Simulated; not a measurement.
We consider rock-salt RbI, described by PBE (plane waves, PAW).

Total energies, extrapolated to zero smearing (they compare only within this program, potentials and cutoff):

```json
[
 {"system": "rock-salt RbI, relaxed", "energy (eV/atom)": "-5391.6478"},
 {"system": "bcc Rb", "energy (eV/atom)": "-3267.3493"},
 {"system": "solid iodine", "energy (eV/atom)": "-7512.9093"}
]
```

Problem. Work out the formation enthalpy per atom.

Solution. ΔH_f ≈ ΔE = -5391.6478 − [1 × (-3267.3493) + 1 × (-7512.9093)]/2 = -1.518 eV/atom (0 K, no vibrations). The reference value is -1.719 ± 0.03 eV/atom (measured, 298 K, copied from a table, unchecked, no zero-point or thermal correction; as tabulated in Wang et al. (2021), doi:10.1038/s41598-021-94550-5), a difference of +0.201 eV/atom.

Spin–orbit coupling is left out; its size isn't shown.

The PAW data were made under PBE.

Note: an element that serves as reference has a cell well above its measured volume.
